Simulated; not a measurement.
# BSiH (singlet): PBE, r2SCAN, PBE0, B3LYP, BHLYP, wB97M-V, B2PLYP, RKS PBE0 over vertical spin and charge gaps and displaced geometries, cc-pVTZ, part 2 of 3

Gaussian basis; cc-pVTZ, all electrons in the functionals, frozen cores in the correlation of double hybrids and RPA. The steps go on from the part before.

## Step 14: B3LYP, charge 0, singlet

in.yaml reads:

```yaml
crystal:
  periodic: [false, false, false]
  atoms:
    - {symbol: Si, position_ang: [0.000000, 0.000000, 1.658754]}
    - {symbol: B, position_ang: [0.000000, 0.000000, -0.236394]}
    - {symbol: H, position_ang: [0.000000, 0.000000, -1.422360]}
basis:
  gaussian: {orbitals: cc-pVTZ}
magnetization: {spin_polarized: true, initial_magnetization: 0}
hamiltonian: {xc: {name: B3LYP}}
```

Run with:

```sh
> dft run in.yaml --threads 1 --pin off --events-out ev --progress --plain --max-ram 2393MiB
```

Output, cut to the lines that bear on the results:

```text
Functional definition: B3LYP
  name "B3LYP"
  cite "Stephens, Devlin, Chabalowski & Frisch, J. Phys. Chem. 98, 11623 (1994) doi:10.1021/j100096a001"
  cite "Becke, Phys. Rev. A 38, 3098 (1988) doi:10.1103/PhysRevA.38.3098"
  cite "Lee, Yang & Parr, Phys. Rev. B 37, 785 (1988) doi:10.1103/PhysRevB.37.785"
  cite "Vosko, Wilk & Nusair, Can. J. Phys. 58, 1200 (1980) doi:10.1139/p80-159"
[...]
556 factors; their error is unknown
[...]
mean field -8567.21312927 eV, -314.8392754351 hartree, gradient 7.4e-5 eV, S^2 1.006131; 5 other end points of the search recorded, 0 dependent functions left out
reference -8567.21331427 eV, -314.8392822338 hartree; 10, 10 occupied and 68, 68 virtual orbitals, 556 factors
Total energy: -8567.21331427 eV, -314.8392822338 hartree
```

Run time: 25 s. Hardware: 1 thread of Intel Xeon at 2.50GHz, shared host.

From the report: ⟨S²⟩ of the determinant 1.006 (pure singlet: 0.00). The determinant is far from a pure spin state, so its energy mixes those of several spin states (harmless only where they are near-degenerate, as at dissociation).

## Step 15: B3LYP, charge 1, doublet

Changes to in.yaml since step 14:

```diff
@@ -8,3 +8,4 @@
   gaussian: {orbitals: cc-pVTZ}
-magnetization: {spin_polarized: true, initial_magnetization: 0}
+total_charge: 1
+magnetization: {spin_polarized: true, initial_magnetization: 1}
 hamiltonian: {xc: {name: B3LYP}}
```

The command is unchanged.

Output, cut to the lines that bear on the results:

```text
Functional definition: B3LYP
  name "B3LYP"
  cite "Stephens, Devlin, Chabalowski & Frisch, J. Phys. Chem. 98, 11623 (1994) doi:10.1021/j100096a001"
  cite "Becke, Phys. Rev. A 38, 3098 (1988) doi:10.1103/PhysRevA.38.3098"
  cite "Lee, Yang & Parr, Phys. Rev. B 37, 785 (1988) doi:10.1103/PhysRevB.37.785"
  cite "Vosko, Wilk & Nusair, Can. J. Phys. 58, 1200 (1980) doi:10.1139/p80-159"
[...]
556 factors; their error is unknown
[...]
mean field -8558.60045063 eV, -314.5227653327 hartree, gradient 9.0e-6 eV, S^2 0.753291; 1 other end points of the search recorded, 0 dependent functions left out
reference -8558.60064860 eV, -314.5227726080 hartree; 10, 9 occupied and 68, 69 virtual orbitals, 556 factors
Total energy: -8558.60064860 eV, -314.5227726080 hartree
```

Wall time 7 s (1 thread of Intel Xeon at 2.50GHz, shared host).

From the report: ⟨S²⟩ of the determinant 0.753 (pure doublet: 0.75).

From charge 0, singlet: +831.0 kJ/mol.

## Step 16: B3LYP, displaced geometry v1

in.yaml reads:

```yaml
crystal:
  periodic: [false, false, false]
  atoms:
    - {symbol: Si, position_ang: [-0.015433, -0.009008, 1.680394]}
    - {symbol: B, position_ang: [-0.016266, -0.025151, -0.225907]}
    - {symbol: H, position_ang: [0.031698, 0.034159, -1.454487]}
basis:
  gaussian: {orbitals: cc-pVTZ}
magnetization: {spin_polarized: true, initial_magnetization: 0}
hamiltonian: {xc: {name: B3LYP}}
```

Same command.

Output, cut to the lines that bear on the results:

```text
Functional definition: B3LYP
  name "B3LYP"
  cite "Stephens, Devlin, Chabalowski & Frisch, J. Phys. Chem. 98, 11623 (1994) doi:10.1021/j100096a001"
  cite "Becke, Phys. Rev. A 38, 3098 (1988) doi:10.1103/PhysRevA.38.3098"
  cite "Lee, Yang & Parr, Phys. Rev. B 37, 785 (1988) doi:10.1103/PhysRevB.37.785"
  cite "Vosko, Wilk & Nusair, Can. J. Phys. 58, 1200 (1980) doi:10.1139/p80-159"
[...]
556 factors; their error is unknown
[...]
mean field -8567.17790349 eV, -314.8379809116 hartree, gradient 7.6e-6 eV, S^2 1.006236; 12 other end points of the search recorded, 0 dependent functions left out
reference -8567.17808881 eV, -314.8379877218 hartree; 10, 10 occupied and 68, 68 virtual orbitals, 556 factors
Total energy: -8567.17808881 eV, -314.8379877218 hartree
```

Run time: 45 s. Hardware: 1 thread of Intel Xeon at 2.50GHz, shared host.

From the report: ⟨S²⟩ of the determinant 1.006 (pure singlet: 0.00). The determinant is far from a pure spin state, so its energy mixes those of several spin states (harmless only where they are near-degenerate, as at dissociation).

From charge 0, singlet: +3.4 kJ/mol.

## Step 17: B3LYP, displaced geometry v2

in.yaml reads:

```yaml
crystal:
  periodic: [false, false, false]
  atoms:
    - {symbol: Si, position_ang: [0.084376, 0.005225, 1.653752]}
    - {symbol: B, position_ang: [-0.080498, 0.013599, -0.229803]}
    - {symbol: H, position_ang: [-0.003878, -0.018825, -1.423949]}
basis:
  gaussian: {orbitals: cc-pVTZ}
magnetization: {spin_polarized: true, initial_magnetization: 0}
hamiltonian: {xc: {name: B3LYP}}
```

The command is unchanged.

Output, cut to the lines that bear on the results:

```text
Functional definition: B3LYP
  name "B3LYP"
  cite "Stephens, Devlin, Chabalowski & Frisch, J. Phys. Chem. 98, 11623 (1994) doi:10.1021/j100096a001"
  cite "Becke, Phys. Rev. A 38, 3098 (1988) doi:10.1103/PhysRevA.38.3098"
  cite "Lee, Yang & Parr, Phys. Rev. B 37, 785 (1988) doi:10.1103/PhysRevB.37.785"
  cite "Vosko, Wilk & Nusair, Can. J. Phys. 58, 1200 (1980) doi:10.1139/p80-159"
[...]
556 factors; their error is unknown
[...]
mean field -8567.19754937 eV, -314.8387028843 hartree, gradient 1.0e-6 eV, S^2 1.006541; 10 other end points of the search recorded, 0 dependent functions left out
reference -8567.19773391 eV, -314.8387096659 hartree; 10, 10 occupied and 68, 68 virtual orbitals, 556 factors
Total energy: -8567.19773391 eV, -314.8387096659 hartree
```

Run time: 63 s. Hardware: 1 thread of Intel Xeon at 2.50GHz, shared host.

From the report: ⟨S²⟩ of the determinant 1.007 (pure singlet: 0.00). The determinant is far from a pure spin state, so its energy mixes those of several spin states (harmless only where they are near-degenerate, as at dissociation).

From charge 0, singlet: +1.5 kJ/mol.

## Step 18: BHLYP, charge 0, singlet

in.yaml reads:

```yaml
crystal:
  periodic: [false, false, false]
  atoms:
    - {symbol: Si, position_ang: [0.000000, 0.000000, 1.658754]}
    - {symbol: B, position_ang: [0.000000, 0.000000, -0.236394]}
    - {symbol: H, position_ang: [0.000000, 0.000000, -1.422360]}
basis:
  gaussian: {orbitals: cc-pVTZ}
magnetization: {spin_polarized: true, initial_magnetization: 0}
hamiltonian: {xc: {name: BHLYP}}
```

Launched as before.

Output, cut to the lines that bear on the results:

```text
Functional definition: BHLYP
  name "BHLYP"
  cite "Becke, J. Chem. Phys. 98, 1372 (1993) doi:10.1063/1.464304"
  cite "Becke, Phys. Rev. A 38, 3098 (1988) doi:10.1103/PhysRevA.38.3098"
  cite "Lee, Yang & Parr, Phys. Rev. B 37, 785 (1988) doi:10.1103/PhysRevB.37.785"
[...]
602 factors; their error is unknown
[...]
mean field -8566.22899299 eV, -314.8031090938 hartree, gradient 6.9e-5 eV, S^2 1.008044; 6 other end points of the search recorded, 0 dependent functions left out
reference -8566.22911879 eV, -314.8031137170 hartree; 10, 10 occupied and 68, 68 virtual orbitals, 602 factors
Total energy: -8566.22911879 eV, -314.8031137170 hartree
```

Run time: 16 s. Hardware: 1 thread of Intel Xeon at 2.50GHz, shared host.

From the report: ⟨S²⟩ of the determinant 1.008 (pure singlet: 0.00). The determinant is far from a pure spin state, so its energy mixes those of several spin states (harmless only where they are near-degenerate, as at dissociation).

## Step 19: BHLYP, charge 1, doublet

Changes to in.yaml since step 18:

```diff
@@ -8,3 +8,4 @@
   gaussian: {orbitals: cc-pVTZ}
-magnetization: {spin_polarized: true, initial_magnetization: 0}
+total_charge: 1
+magnetization: {spin_polarized: true, initial_magnetization: 1}
 hamiltonian: {xc: {name: BHLYP}}
```

Same command.

Output, cut to the lines that bear on the results:

```text
Functional definition: BHLYP
  name "BHLYP"
  cite "Becke, J. Chem. Phys. 98, 1372 (1993) doi:10.1063/1.464304"
  cite "Becke, Phys. Rev. A 38, 3098 (1988) doi:10.1103/PhysRevA.38.3098"
  cite "Lee, Yang & Parr, Phys. Rev. B 37, 785 (1988) doi:10.1103/PhysRevB.37.785"
[...]
602 factors; their error is unknown
[...]
mean field -8557.83814038 eV, -314.4947509480 hartree, gradient 7.4e-6 eV, S^2 0.753998; 1 other end points of the search recorded, 0 dependent functions left out
reference -8557.83827381 eV, -314.4947558515 hartree; 10, 9 occupied and 68, 69 virtual orbitals, 602 factors
Total energy: -8557.83827381 eV, -314.4947558515 hartree
```

Run time: 7 s. Hardware: 1 thread of Intel Xeon at 2.50GHz, shared host.

From the report: ⟨S²⟩ of the determinant 0.754 (pure doublet: 0.75).

From charge 0, singlet: +809.6 kJ/mol.

## Step 20: wB97M-V, charge 0, singlet

Changes to in.yaml since step 19:

```diff
@@ -8,4 +8,4 @@
   gaussian: {orbitals: cc-pVTZ}
-total_charge: 1
-magnetization: {spin_polarized: true, initial_magnetization: 1}
-hamiltonian: {xc: {name: BHLYP}}
+magnetization: {spin_polarized: true, initial_magnetization: 0}
+hamiltonian: {xc: {name: wB97M-V}}
+output: {orbitals: {seedname: orbitals}}
```

The command is unchanged.

Output, cut to the lines that bear on the results:

```text
Functional definition: wB97M-V
  name "wB97M-V"
  cite "Mardirossian & Head-Gordon, J. Chem. Phys. 144, 214110 (2016) doi:10.1063/1.4952647"
  cite "Becke, J. Chem. Phys. 107, 8554 (1997) doi:10.1063/1.475007"
  cite "Vydrov & Van Voorhis, J. Chem. Phys. 133, 244103 (2010) doi:10.1063/1.3521275"
  # Of w^i u^j: cxij and so on, Table III.
[...]
  gx(w, u) = 1 - cx + cx01*u + cx10*w
[...]
      + integral(e_c_pw_mod_opposite_spin*gos(b97_w_opposite, b97_u_opposite)) + vv10(b, c)
556 factors; their error is unknown
112 factors; integrals over basis functions are off by at most 1.3e-4 eV
[...]
mean field -8565.43786585 eV, -314.7740357075 hartree, gradient 1.6e-5 eV, S^2 1.002033; 5 other end points of the search recorded, 0 dependent functions left out
reference -8565.43789848 eV, -314.7740369066 hartree; 10, 10 occupied and 68, 68 virtual orbitals, 556 factors
Total energy: -8565.43789848 eV, -314.7740369066 hartree
```

Wall time 31 s (1 thread of Intel Xeon at 2.50GHz, shared host).

From the report: ⟨S²⟩ of the determinant 1.002 (pure singlet: 0.00). The determinant is far from a pure spin state, so its energy mixes those of several spin states (harmless only where they are near-degenerate, as at dissociation).

## Step 21: wB97M-V, charge 1, doublet

Changes to in.yaml since step 20:

```diff
@@ -8,3 +8,4 @@
   gaussian: {orbitals: cc-pVTZ}
-magnetization: {spin_polarized: true, initial_magnetization: 0}
+total_charge: 1
+magnetization: {spin_polarized: true, initial_magnetization: 1}
 hamiltonian: {xc: {name: wB97M-V}}
```

Same command.

Output, cut to the lines that bear on the results:

```text
Functional definition: wB97M-V
  name "wB97M-V"
  cite "Mardirossian & Head-Gordon, J. Chem. Phys. 144, 214110 (2016) doi:10.1063/1.4952647"
  cite "Becke, J. Chem. Phys. 107, 8554 (1997) doi:10.1063/1.475007"
  cite "Vydrov & Van Voorhis, J. Chem. Phys. 133, 244103 (2010) doi:10.1063/1.3521275"
  # Of w^i u^j: cxij and so on, Table III.
[...]
  gx(w, u) = 1 - cx + cx01*u + cx10*w
[...]
      + integral(e_c_pw_mod_opposite_spin*gos(b97_w_opposite, b97_u_opposite)) + vv10(b, c)
556 factors; their error is unknown
112 factors; integrals over basis functions are off by at most 1.3e-4 eV
[...]
mean field -8557.15648185 eV, -314.4697004588 hartree, gradient 1.5e-5 eV, S^2 0.751607; 1 other end points of the search recorded, 0 dependent functions left out
reference -8557.15651748 eV, -314.4697017685 hartree; 10, 9 occupied and 68, 69 virtual orbitals, 556 factors
Total energy: -8557.15651748 eV, -314.4697017685 hartree
```

Run time: 20 s. Hardware: 1 thread of Intel Xeon at 2.50GHz, shared host.

From the report: ⟨S²⟩ of the determinant 0.752 (pure doublet: 0.75).

From charge 0, singlet: +799.0 kJ/mol.

## Step 22: wB97M-V, displaced geometry v1

in.yaml reads:

```yaml
crystal:
  periodic: [false, false, false]
  atoms:
    - {symbol: Si, position_ang: [-0.015433, -0.009008, 1.680394]}
    - {symbol: B, position_ang: [-0.016266, -0.025151, -0.225907]}
    - {symbol: H, position_ang: [0.031698, 0.034159, -1.454487]}
basis:
  gaussian: {orbitals: cc-pVTZ}
magnetization: {spin_polarized: true, initial_magnetization: 0}
hamiltonian: {xc: {name: wB97M-V}}
output: {forces: true, orbitals: {seedname: orbitals}}
```

The command is unchanged.

Output:

```text
Functional definition: wB97M-V
  name "wB97M-V"
  cite "Mardirossian & Head-Gordon, J. Chem. Phys. 144, 214110 (2016) doi:10.1063/1.4952647"
  cite "Becke, J. Chem. Phys. 107, 8554 (1997) doi:10.1063/1.475007"
  cite "Vydrov & Van Voorhis, J. Chem. Phys. 133, 244103 (2010) doi:10.1063/1.3521275"
  # Of w^i u^j: cxij and so on, Table III.
  parameter omega = 0.3/bohr
  parameter cx = 0.15
  parameter cx01 = 1.007
  parameter cx10 = 0.259
  parameter css00 = 0.443
  parameter css04 = -1.437
  parameter css10 = -4.535
  parameter css20 = -3.390
  parameter css43 = 4.278
  parameter cos00 = 1.000
  parameter cos10 = 1.358
  parameter cos20 = 2.924
  parameter cos21 = -8.812
  parameter cos60 = -1.390
  parameter cos61 = 9.142
  parameter b = 6.0
  parameter c = 0.01
  gx(w, u) = 1 - cx + cx01*u + cx10*w
  gss(w, u) = css00 + css04*u^4 + css10*w + css20*w^2 + css43*w^4*u^3
  gos(w, u) = cos00 + cos10*w + (cos20 + cos21*u)*w^2 + (cos60 + cos61*u)*w^6
  exchange = spin_sum(e_x_unif_sr(omega)*gx(b97_w, b97_u_x)) + cx*exact_x_sr(omega) + exact_x_lr(omega)
  correlation = spin_sum(e_c_pw_mod_same_spin*gss(b97_w, b97_u_same))
      + integral(e_c_pw_mod_opposite_spin*gos(b97_w_opposite, b97_u_opposite)) + vv10(b, c)
556 factors; their error is unknown
112 factors; integrals over basis functions are off by at most 1.2e-4 eV
mean field evaluation 1: about -8564.4562 eV, gradient 8.0e0 eV
mean field evaluation 2: about -8564.7913 eV, gradient 4.6e0 eV
mean field evaluation 4: about -8564.9631 eV, gradient 2.2e-1 eV
mean field evaluation 8: about -8564.9698 eV, gradient 1.3e-2 eV
mean field evaluation 16: about -8564.9698 eV, gradient 1.3e-4 eV
mean field evaluation 32: about -8565.3963 eV, gradient 1.2e-5 eV
mean field evaluation 64: about -8564.9698 eV, gradient 1.7e-5 eV
mean field -8565.39625536 eV, -314.7725065503 hartree, gradient 8.6e-6 eV, S^2 1.002056; 7 other end points of the search recorded, 0 dependent functions left out
the calculation of the forces begins
reference -8565.39628806 eV, -314.7725077522 hartree; 10, 10 occupied and 68, 68 virtual orbitals, 556 factors
Total energy: -8565.39628806 eV, -314.7725077522 hartree
Atom 0 at    -0.015433    -0.009008     1.680394 Å, force    -0.025545    -0.041904    -0.661589 eV/Å
Atom 1 at    -0.016266    -0.025151    -0.225907 Å, force     0.110957     0.155391    -0.522461 eV/Å
Atom 2 at     0.031698     0.034159    -1.454487 Å, force    -0.085413    -0.113487     1.184050 eV/Å
Dipole moment:     0.000407    -0.000154    -0.094283 e Å
```

Wall time 85 s (1 thread of Intel Xeon at 2.50GHz, shared host).

From the report: ⟨S²⟩ of the determinant 1.002 (pure singlet: 0.00). The determinant is far from a pure spin state, so its energy mixes those of several spin states (harmless only where they are near-degenerate, as at dissociation).

From charge 0, singlet: +4.0 kJ/mol.

## Step 23: wB97M-V, displaced geometry v2

in.yaml reads:

```yaml
crystal:
  periodic: [false, false, false]
  atoms:
    - {symbol: Si, position_ang: [0.084376, 0.005225, 1.653752]}
    - {symbol: B, position_ang: [-0.080498, 0.013599, -0.229803]}
    - {symbol: H, position_ang: [-0.003878, -0.018825, -1.423949]}
basis:
  gaussian: {orbitals: cc-pVTZ}
magnetization: {spin_polarized: true, initial_magnetization: 0}
hamiltonian: {xc: {name: wB97M-V}}
output: {orbitals: {seedname: orbitals}}
```

The command is unchanged.

Output, cut to the lines that bear on the results:

```text
Functional definition: wB97M-V
  name "wB97M-V"
  cite "Mardirossian & Head-Gordon, J. Chem. Phys. 144, 214110 (2016) doi:10.1063/1.4952647"
  cite "Becke, J. Chem. Phys. 107, 8554 (1997) doi:10.1063/1.475007"
  cite "Vydrov & Van Voorhis, J. Chem. Phys. 133, 244103 (2010) doi:10.1063/1.3521275"
  # Of w^i u^j: cxij and so on, Table III.
[...]
  gx(w, u) = 1 - cx + cx01*u + cx10*w
[...]
      + integral(e_c_pw_mod_opposite_spin*gos(b97_w_opposite, b97_u_opposite)) + vv10(b, c)
556 factors; their error is unknown
112 factors; integrals over basis functions are off by at most 1.2e-4 eV
[...]
mean field -8565.42100819 eV, -314.7734161999 hartree, gradient 2.6e-6 eV, S^2 1.002225; 10 other end points of the search recorded, 0 dependent functions left out
reference -8565.42104080 eV, -314.7734173984 hartree; 10, 10 occupied and 68, 68 virtual orbitals, 556 factors
Total energy: -8565.42104080 eV, -314.7734173984 hartree
```

Wall time 2 min (1 thread of Intel Xeon at 2.50GHz, shared host).

From the report: ⟨S²⟩ of the determinant 1.002 (pure singlet: 0.00). The determinant is far from a pure spin state, so its energy mixes those of several spin states (harmless only where they are near-degenerate, as at dissociation).

From charge 0, singlet: +1.6 kJ/mol.

## Step 24: B2PLYP, charge 0, singlet

in.yaml reads:

```yaml
crystal:
  periodic: [false, false, false]
  atoms:
    - {symbol: Si, position_ang: [0.000000, 0.000000, 1.658754]}
    - {symbol: B, position_ang: [0.000000, 0.000000, -0.236394]}
    - {symbol: H, position_ang: [0.000000, 0.000000, -1.422360]}
basis:
  gaussian: {orbitals: cc-pVTZ}
magnetization: {spin_polarized: true, initial_magnetization: 0}
hamiltonian: {xc: {name: B2PLYP}}
correlation: {electrons: outside_noble_gas}
```

The command is unchanged.

Output, cut to the lines that bear on the results:

```text
Functional definition: B2PLYP
  name "B2PLYP"
  cite "Grimme, J. Chem. Phys. 124, 034108 (2006) doi:10.1063/1.2148954"
  cite "Becke, Phys. Rev. A 38, 3098 (1988) doi:10.1103/PhysRevA.38.3098"
  cite "Lee, Yang & Parr, Phys. Rev. B 37, 785 (1988) doi:10.1103/PhysRevB.37.785"
[...]
458 factors; integrals over basis functions are off by at most 1.6e-3 eV
[...]
mean field -8560.96392330 eV, -314.6096213516 hartree, gradient 2.7e-6 eV, S^2 1.009974; 9 other end points of the search recorded, 0 dependent functions left out
6 core orbitals not correlated: weight in the atoms' cores, before any rotation towards them, 1.000 or more for the frozen orbitals, at most 0.000 for the correlated occupied ones
reference -8560.96404137 eV, -314.6096256905 hartree; 4, 4 occupied and 68, 68 virtual orbitals, 458 factors
second order -5.52541146 eV of doubles, -0.00000000 eV of singles
Total energy: -8562.45590246 eV, -314.6644505745 hartree
```

Run time: 22 s. Hardware: 1 thread of Intel Xeon at 2.50GHz, shared host.

From the report: ⟨S²⟩ of the determinant 1.010 (pure singlet: 0.00). The determinant is far from a pure spin state, so its energy mixes those of several spin states (harmless only where they are near-degenerate, as at dissociation).

## Step 25: B2PLYP, charge 1, doublet

Changes to in.yaml since step 24:

```diff
@@ -8,3 +8,4 @@
   gaussian: {orbitals: cc-pVTZ}
-magnetization: {spin_polarized: true, initial_magnetization: 0}
+total_charge: 1
+magnetization: {spin_polarized: true, initial_magnetization: 1}
 hamiltonian: {xc: {name: B2PLYP}}
```

Same command.

Output, cut to the lines that bear on the results:

```text
Functional definition: B2PLYP
  name "B2PLYP"
  cite "Grimme, J. Chem. Phys. 124, 034108 (2006) doi:10.1063/1.2148954"
  cite "Becke, Phys. Rev. A 38, 3098 (1988) doi:10.1103/PhysRevA.38.3098"
  cite "Lee, Yang & Parr, Phys. Rev. B 37, 785 (1988) doi:10.1103/PhysRevB.37.785"
[...]
458 factors; integrals over basis functions are off by at most 1.6e-3 eV
[...]
mean field -8552.75405758 eV, -314.3079143511 hartree, gradient 6.9e-6 eV, S^2 0.848215; 4 other end points of the search recorded, 0 dependent functions left out
6 core orbitals not correlated: weight in the atoms' cores, before any rotation towards them, 1.000 or more for the frozen orbitals, at most 0.000 for the correlated occupied ones
reference -8552.75418256 eV, -314.3079189441 hartree; 4, 3 occupied and 68, 69 virtual orbitals, 458 factors
second order -4.46291919 eV of doubles, -0.00000000 eV of singles
Total energy: -8553.95917074 eV, -314.3522014431 hartree
```

It took 15 s on 1 thread of Intel Xeon at 2.50GHz, shared host.

From the report: ⟨S²⟩ of the determinant 0.848 (pure doublet: 0.75).

From charge 0, singlet: +819.8 kJ/mol.

## Step 26: B2PLYP, displaced geometry v1

in.yaml reads:

```yaml
crystal:
  periodic: [false, false, false]
  atoms:
    - {symbol: Si, position_ang: [-0.015433, -0.009008, 1.680394]}
    - {symbol: B, position_ang: [-0.016266, -0.025151, -0.225907]}
    - {symbol: H, position_ang: [0.031698, 0.034159, -1.454487]}
basis:
  gaussian: {orbitals: cc-pVTZ}
magnetization: {spin_polarized: true, initial_magnetization: 0}
hamiltonian: {xc: {name: B2PLYP}}
correlation: {electrons: outside_noble_gas}
```

Launched as before.

Output, cut to the lines that bear on the results:

```text
Functional definition: B2PLYP
  name "B2PLYP"
  cite "Grimme, J. Chem. Phys. 124, 034108 (2006) doi:10.1063/1.2148954"
  cite "Becke, Phys. Rev. A 38, 3098 (1988) doi:10.1103/PhysRevA.38.3098"
  cite "Lee, Yang & Parr, Phys. Rev. B 37, 785 (1988) doi:10.1103/PhysRevB.37.785"
[...]
458 factors; integrals over basis functions are off by at most 1.6e-3 eV
[...]
mean field -8560.91961650 eV, -314.6079931067 hartree, gradient 3.5e-11 eV, S^2 1.010195; 12 other end points of the search recorded, 0 dependent functions left out
6 core orbitals not correlated: weight in the atoms' cores, before any rotation towards them, 1.000 or more for the frozen orbitals, at most 0.000 for the correlated occupied ones
reference -8560.91973486 eV, -314.6079974561 hartree; 4, 4 occupied and 68, 68 virtual orbitals, 458 factors
second order -5.55204068 eV of doubles, -0.00000000 eV of singles
Total energy: -8562.41878584 eV, -314.6630865637 hartree
```

Run time: 71 s. Hardware: 1 thread of Intel Xeon at 2.50GHz, shared host.

From the report: ⟨S²⟩ of the determinant 1.010 (pure singlet: 0.00). The determinant is far from a pure spin state, so its energy mixes those of several spin states (harmless only where they are near-degenerate, as at dissociation).

From charge 0, singlet: +3.6 kJ/mol.

(Part 2 of 3 ends here.)
